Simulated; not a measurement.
# Property card for YAu

YAu:
Space group Pm-3m (No. 221); a = b = c = 3.5844 Å, α = β = γ = 90.00°

```tsv
atom	site	symmetry	x	y	z
Au	1a	m-3m	0.0000	0.0000	0.0000
Y	1b	m-3m	0.5000	0.5000	0.5000
```

Space group Pm-3m (No. 221), CsCl type; conventional cell a = 3.5844 Å, b = 3.5844 Å, c = 3.5844 Å, α = 90.00°, β = 90.00°, γ = 90.00°.

Method: r²SCAN in a plane-wave PAW code. Structure relaxed to zero pressure with the same functional. Other levels are named where they apply.

Cell and energy:

- Volume per atom: 23.03 Å³
- Density: 10.31 g/cm³
- Formation energy from the elements (no fitted shifts): -0.93 eV/atom

Electronic structure:

Electronic character: metallic (no gap)
Density of states at the Fermi level: 0.50 states/eV per atom (mean over ±0.08 eV)
Gap with spin–orbit coupling: none (metallic)

Mechanics:

- Bulk modulus (Birch–Murnaghan fit): 94.1 GPa
- Pressure derivative B′: 4.6

Charges:

Bader charges: Au -1.74, Y +1.74 e

Measured values beside these (the calculation is for a static lattice, so differences also hold thermal and zero-point effects unless the basis says static lattice):

| quantity | measured | r²SCAN | basis and source |
|---|---|---|---|
| ΔH_f (eV/atom) | -0.82 | -0.93 | room temperature; 298 K; as given in Amanda Wang, Ryan Kingsbury, Matthew McDermott et al., Scientific Reports (2021), doi:10.1038/s41598-021-94550-5 |

The workflow started from an entry of the Crystallography Open Database (COD). Whether it is the stable phase at ambient conditions was not checked. Symmetry was held in the r²SCAN relaxation; whether a distortion lowers the energy is not shown. The run is not spin-polarised. The references are the lowest solids computed at this level, not always the standard phases. Spin–orbit coupling is left out wherever it is not named.

Potentials: the later of the program's two PAW sets.
